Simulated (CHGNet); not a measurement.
## Cubic ReO3

The numbers are results of the machine-learned potential CHGNet 0.3.0 (trained on PBE and PBE+U data), not measurements.

Cell (relaxed at this level):

```
ReO3
1.0
    3.79238     0.00000     0.00000
    0.00000     3.79238     0.00000
    0.00000     0.00000     3.79238
Re O
1 3
Direct
  0.00000   0.00000   0.00000
  0.50000   0.00000   0.00000
  0.00000   0.50000   0.00000
  0.00000   0.00000   0.50000
```

```yaml
lattice_constant_a: 3.792 Å
volume_per_atom: 13.64 Å³/atom
```

Measured, for comparison: lattice constant a 3.750 Å, equilibrium volume per atom 13.18 Å³/atom (12 K, zero-point motion not removed; as tabulated in Božin et al. (2012), arXiv:1206.7116). Computed (rounded) less measured: lattice constant a +1.1 %, equilibrium volume per atom +3.5 %.

A machine-learned potential is trained on density-functional data: it inherits that level's misses and adds fitting errors of its own.

Note: the model gives imaginary modes for this phase (in the spectrum interpolated from a supercell).
